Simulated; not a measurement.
**BSiH2 (quartet): correlated methods under varied settings at scale of all distances = 1.511**

What do other methods and options give for BSiH2 (quartet) at this geometry, and how long do they take?

Computed with an electronic-structure code, Gaussian basis. Level: the settings change from run to run.

16 further runs of the same task are left out: 12 that didn't finish, 4 set aside as unsound or not needed.

### Step 1. The geometry

The geometry derives from a PBE0/def2-TZVP stationary point (not a proven minimum). All distances are scaled together.

4 atoms, charge 0, spin multiplicity 4.

Atoms are counted from 1 here; the program's logs count them from 0.

No contacts short enough for the rule that draws bonds.

### Step 2. NEVPT2(3,9)/6-31G

in.yaml reads:

```yaml
crystal:
  periodic: [false, false, false]
  atoms:
    - {symbol: Si, position_ang: [0.000000, 0.000000, 0.682655]}
    - {symbol: B, position_ang: [0.000000, 0.000000, -2.143766]}
    - {symbol: H, position_ang: [0.000000, 1.832378, 1.986011]}
    - {symbol: H, position_ang: [0.000000, -1.832378, 1.986011]}
basis:
  gaussian: {orbitals: 6-31G}
magnetization: {spin_polarized: false, initial_magnetization: 3}
correlation: {method: sc_nevpt2, electrons: outside_noble_gas, active_space: {window: {electrons: 3, orbitals: 9}}}
accuracy: high
```

Started as:

```bash
dft run in.yaml --threads 1 --pin off --events-out ev --progress --plain --max-ram 2393MiB
```

The program printed, cut to the lines that bear on the results:

```text
Functional definition: HF
  name "HF"
  cite "Fock, Z. Phys. 61, 126 (1930) doi:10.1007/BF01340294"
  parent pbe
[...]
576 factors; integrals over basis functions are off by at most 3.6e-9 eV
[...]
mean field -8554.07516657 eV, -314.3564642109 hartree, gradient 2.3e-8 eV, S^2 3.750000; 24 other end points of the search recorded, 0 dependent functions left out
reference -8553.63100052 eV, -314.3401414098 hartree; 12, 9 occupied and 14, 17 virtual orbitals, 576 factors
state -8554.18050197 eV, -314.3603352156 hartree
state -8554.18050197 eV, -314.3603352156 hartree; corrected -8555.93055530 eV, -314.4246484891 hartree
state -8553.07626399 eV, -314.3197552184 hartree
state -8553.07626399 eV, -314.3197552184 hartree; corrected -8554.87873685 eV, -314.3859948743 hartree
state -8554.18050197 eV, -314.3603352156 hartree; corrected -8555.93055530 eV, -314.4246484891 hartree
WARN: 2 active orbitals are nearly empty or full. The corrections depend on them more than the energy does, and are more stable in an active space without them
Total energy: -8555.93055530 eV, -314.4246484891 hartree
```

It took 10 s on 1 thread of Arm Neoverse V2, shared host.

From the report: 46 determinants; active occupations 1.00, 0.96, 0.96, 0.04, 0.03, 0.00, 0.00, 0.00, 0.00. The report marks this result as in doubt.

### Step 3. CCSDT on ROHF/STO-3G

in.yaml: that of step 2 with these lines changed.

```diff
@@ -8,5 +8,4 @@
 basis:
-  gaussian: {orbitals: 6-31G}
+  gaussian: {orbitals: STO-3G}
 magnetization: {spin_polarized: false, initial_magnetization: 3}
-correlation: {method: sc_nevpt2, electrons: outside_noble_gas, active_space: {window: {electrons: 3, orbitals: 9}}}
-accuracy: high
+correlation: {method: ccsdt, electrons: outside_noble_gas}
```

Same command.

The program printed, cut to the lines that bear on the results:

```text
Functional definition: HF
  name "HF"
  cite "Fock, Z. Phys. 61, 126 (1930) doi:10.1007/BF01340294"
  parent pbe
[...]
248 factors; integrals over basis functions are off by at most 2.3e-8 eV
[...]
mean field -8450.68824255 eV, -310.5570648315 hartree, gradient 7.7e-6 eV, S^2 3.750000; 43 other end points of the search recorded, 0 dependent functions left out
[...]
determinant -8450.68824255 eV, -310.5570648315 hartree, with singles and doubles -8453.98903637 eV, -310.6783667671 hartree
determinant -8450.52922060 eV, -310.5512208826 hartree, with singles and doubles -8453.94602636 eV, -310.6767861783 hartree
determinant -8450.52922060 eV, -310.5512208826 hartree, with singles and doubles -8453.94602726 eV, -310.6767862112 hartree
determinant -8450.49915955 eV, -310.5501161593 hartree, with singles and doubles -8453.83418107 eV, -310.6726759395 hartree
[...]
determinant -8449.86959841 eV, -310.5269802143 hartree, with singles and doubles -8454.08812947 eV, -310.6820083713 hartree
determinant -8449.85318388 eV, -310.5263769913 hartree, with singles and doubles -8453.91703794 eV, -310.6757208733 hartree
determinant -8449.80323417 eV, -310.5245413733 hartree, with singles and doubles -8454.00800915 eV, -310.6790640038 hartree
[...]
unrestricted determinant -8451.69364186 eV, -310.5940125747 hartree, S^2 4.5391
6 core orbitals not correlated: weight in the atoms' cores, before any rotation towards them, 1.000 or more for the frozen orbitals, at most 0.000 for the correlated occupied ones
reference -8449.86959842 eV, -310.5269802145 hartree; 6, 3 occupied and 4, 7 virtual orbitals, 248 factors
second order -2.08814662 eV of doubles, -0.22909718 eV of singles
cycle   1  -2.99878711 eV  change    -1.0e0 eV  update   1.4e-1
[...]
cycle  44  -4.47857437 eV  change    3.0e-7 eV  update   1.9e-7
WARN: these amplitudes may be one of several solutions (largest doubles amplitude 0.24, level shift 2.53 eV)
Total energy: -8454.34817279 eV, -310.6915647871 hartree
```

Run time: 2.9 s. Hardware: 1 thread of Arm Neoverse V2, shared host.

From the report: correlation -4.4786 eV; T1 0.055; largest double amplitude 0.24. The report flags that the cluster equations may have other roots.

### Step 4. BCCD on UHF/def2-SVPD

in.yaml: that of step 3 with these lines changed.

```diff
@@ -8,4 +8,4 @@
 basis:
-  gaussian: {orbitals: STO-3G}
-magnetization: {spin_polarized: false, initial_magnetization: 3}
-correlation: {method: ccsdt, electrons: outside_noble_gas}
+  gaussian: {orbitals: def2-SVPD}
+magnetization: {spin_polarized: true, initial_magnetization: 3}
+correlation: {method: bccd, electrons: outside_noble_gas}
```

Same command.

The program printed, cut to the lines that bear on the results:

```text
Functional definition: HF
  name "HF"
  cite "Fock, Z. Phys. 61, 126 (1930) doi:10.1007/BF01340294"
  parent pbe
[...]
587 factors; integrals over basis functions are off by at most 5.7e-4 eV
[...]
mean field -8552.30003163 eV, -314.2912292052 hartree, gradient 3.6e-6 eV, S^2 4.423731; 56 other end points of the search recorded, 0 dependent functions left out
determinant -8552.30003163 eV, -314.2912292052 hartree, with singles and doubles -8556.77600513 eV, -314.4557181976 hartree
determinant -8552.18942312 eV, -314.2871644175 hartree, with singles and doubles -8556.93158313 eV, -314.4614355833 hartree
determinant -8552.13901375 eV, -314.2853119073 hartree, with singles and doubles -8556.75066518 eV, -314.4547869715 hartree
determinant -8552.07916759 eV, -314.2831126015 hartree, with singles and doubles -8556.50044323 eV, -314.4455914845 hartree
[...]
determinant -8552.13901375 eV, -314.2853119073 hartree, with singles and doubles -8556.74307734 eV, -314.4545081234 hartree
determinant -8552.07916759 eV, -314.2831126015 hartree, with singles and doubles -8556.55841799 eV, -314.4477220175 hartree
determinant -8551.99784910 eV, -314.2801242021 hartree, with singles and doubles -8556.67388238 eV, -314.4519652557 hartree
[...]
6 core orbitals not correlated: weight in the atoms' cores, before any rotation towards them, 1.000 or more for the frozen orbitals, at most 0.000 for the correlated occupied ones
reference -8552.18942312 eV, -314.2871644175 hartree; 6, 3 occupied and 48, 51 virtual orbitals, 587 factors
second order -2.85229242 eV of doubles, -0.00000000 eV of singles
cycle   1  -4.80388328 eV  change   -7.4e-2 eV  update   4.9e-2
[...]
cycle  16  -4.69724523 eV  change    9.9e-7 eV  update   7.8e-6
WARN: the results are in doubt because among natural orbitals full CI differs from the method by -0.110 eV
Total energy: -8556.88666836 eV, -314.4597849960 hartree
In doubt: among natural orbitals full CI differs from the method by -0.110 eV
```

Run time: 29 s. Hardware: 1 thread of Arm Neoverse V2, shared host.

From the report: ⟨S²⟩ of the determinant 4.228 (pure quartet: 3.75); correlation -4.6972 eV; largest double amplitude 0.13. The program marks this result as in doubt; its last lines say why.

### Step 5. BCCD/6-31G

in.yaml: that of step 4 with these lines changed.

```diff
@@ -8,4 +8,5 @@
 basis:
-  gaussian: {orbitals: def2-SVPD}
-magnetization: {spin_polarized: true, initial_magnetization: 3}
-correlation: {method: bccd, electrons: outside_noble_gas}
+  gaussian: {orbitals: 6-31G}
+magnetization: {spin_polarized: false, initial_magnetization: 3}
+hamiltonian: {xc: {name: PBE0}}
+correlation: {method: bccd, electrons: all}
```

Launched as before.

The program printed, cut to the lines that bear on the results:

```text
Functional definition: PBE0
  name "PBE0"
  cite "Adamo & Barone, J. Chem. Phys. 110, 6158 (1999) doi:10.1063/1.478522"
  cite "Perdew, Burke & Ernzerhof, Phys. Rev. Lett. 77, 3865 (1996) doi:10.1103/PhysRevLett.77.3865"
  parent pbe
[...]
330 factors; integrals over basis functions are off by at most 1.4e-4 eV
[...]
mean field -8569.58098818 eV, -314.9262926449 hartree, gradient 2.8e-6 eV, S^2 3.750000; 11 other end points of the search recorded, 0 dependent functions left out
[...]
unrestricted determinant -8554.55654863 eV, -314.3741546753 hartree, S^2 4.3860
reference -8553.34356254 eV, -314.3295782587 hartree; 12, 9 occupied and 14, 17 virtual orbitals, 330 factors
second order -2.64528532 eV of doubles, -0.42950513 eV of singles
cycle   1  -3.64161993 eV  change   -5.6e-1 eV  update   1.1e-1
[...]
cycle  49  -4.24467336 eV  change   -9.7e-6 eV  update   1.8e-5
Total energy: -8557.58823590 eV, -314.4855671276 hartree
```

Wall time 7 s (1 thread of Arm Neoverse V2, shared host).

From the report: correlation -4.2447 eV; largest double amplitude 0.14.

### Step 6. CASSCF(7,6)/6-31G

in.yaml: that of step 5 with these lines changed.

```diff
@@ -10,3 +10,3 @@
 magnetization: {spin_polarized: false, initial_magnetization: 3}
-hamiltonian: {xc: {name: PBE0}}
-correlation: {method: bccd, electrons: all}
+correlation: {active_space: {window: {electrons: 7, orbitals: 6}}}
+accuracy: high
```

Launched as before.

The program printed, cut to the lines that bear on the results:

```text
Functional definition: HF
  name "HF"
  cite "Fock, Z. Phys. 61, 126 (1930) doi:10.1007/BF01340294"
  parent pbe
[...]
576 factors; integrals over basis functions are off by at most 3.6e-9 eV
[...]
mean field -8554.07516657 eV, -314.3564642109 hartree, gradient 2.3e-8 eV, S^2 3.750000; 24 other end points of the search recorded, 0 dependent functions left out
reference -8554.07516657 eV, -314.3564642109 hartree; 12, 9 occupied and 14, 17 virtual orbitals, 576 factors
state -8555.11655612 eV, -314.3947345713 hartree
Total energy: -8555.11655612 eV, -314.3947345713 hartree
```

Wall time 4.7 s (1 thread of Arm Neoverse V2, shared host).

From the report: 90 determinants; active occupations 2.00, 1.85, 1.00, 1.00, 1.00, 0.15.

### Step 7. CCSD/cc-pVDZ

in.yaml: that of step 6 with these lines changed.

```diff
@@ -8,5 +8,5 @@
 basis:
-  gaussian: {orbitals: 6-31G}
+  gaussian: {orbitals: cc-pVDZ}
 magnetization: {spin_polarized: false, initial_magnetization: 3}
-correlation: {active_space: {window: {electrons: 7, orbitals: 6}}}
-accuracy: high
+hamiltonian: {xc: {name: PBE0}}
+correlation: {method: ccsd, electrons: outside_noble_gas}
```

Same command.

The program printed, cut to the lines that bear on the results:

```text
Functional definition: PBE0
  name "PBE0"
  cite "Adamo & Barone, J. Chem. Phys. 110, 6158 (1999) doi:10.1063/1.478522"
  cite "Perdew, Burke & Ernzerhof, Phys. Rev. Lett. 77, 3865 (1996) doi:10.1103/PhysRevLett.77.3865"
  parent pbe
[...]
402 factors; integrals over basis functions are off by at most 1.2e-3 eV
[...]
mean field -8570.46476732 eV, -314.9587709292 hartree, gradient 1.5e-6 eV, S^2 3.750000; 10 other end points of the search recorded, 0 dependent functions left out
[...]
unrestricted determinant -8555.61685093 eV, -314.4131200665 hartree, S^2 4.3919
6 core orbitals not correlated: weight in the atoms' cores, before any rotation towards them, 1.000 or more for the frozen orbitals, at most 0.000 for the correlated occupied ones
reference -8554.25737123 eV, -314.3631601087 hartree; 6, 3 occupied and 30, 33 virtual orbitals, 402 factors
second order -4.03403926 eV of doubles, -0.47732800 eV of singles
cycle   1  -5.11314350 eV  change   -5.9e-1 eV  update   1.2e-1
[...]
cycle  27  -5.69316540 eV  change   -7.3e-6 eV  update   3.7e-6
WARN: the results are in doubt because among natural orbitals full CI differs from the method by -0.095 eV
Total energy: -8559.95053663 eV, -314.5723800783 hartree
In doubt: among natural orbitals full CI differs from the method by -0.095 eV
```

Run time: 10 s. Hardware: 1 thread of Arm Neoverse V2, shared host.

From the report: correlation -5.6932 eV; T1 0.086; largest double amplitude 0.10. The orbitals are Kohn-Sham ones, so correlation energy and T1 don't compare with those on Hartree-Fock orbitals. The program marks this result as in doubt; its last lines say why.

### Step 8. The runs in one table

Where basis and cores are those of an earlier FCI/6-31G run (-8557.7537 eV), and the state is the same kind, the miss against it is given. † marks a result that the program doubts.

```
                            level         correlated  functions  energy (eV)  from FCI (meV)   time
              NEVPT2(3,9)/6-31G †  outside noble gas         26   -8555.9306          1823.1   10 s
           CCSDT on ROHF/STO-3G †  outside noble gas         16   -8454.3482                  2.9 s
          BCCD on UHF/def2-SVPD †  outside noble gas         60   -8556.8867                   29 s
    BCCD/6-31G (on PBE0 orbitals)                all         26   -8557.5882                    7 s
                CASSCF(7,6)/6-31G                            26   -8555.1166          2637.1  4.7 s
CCSD/cc-pVDZ (on PBE0 orbitals) †  outside noble gas         42   -8559.9505                   10 s
```

### Step 9. Summary of results

| quantity | value |
| --- | --- |
| runs | 6 |
| quickest | CCSDT on ROHF/STO-3G †, 2.9 s |
| slowest | BCCD on UHF/def2-SVPD †, 29 s |

What this shows: Total energies in different bases, with other cores or another treatment of relativity can't be set against each other. BCCD on UHF/def2-SVPD † took 10 times as long as CCSDT on ROHF/STO-3G †; the jobs differ in more than the method. Hartree-Fock, CASSCF and CASCI lack dynamic correlation by design.
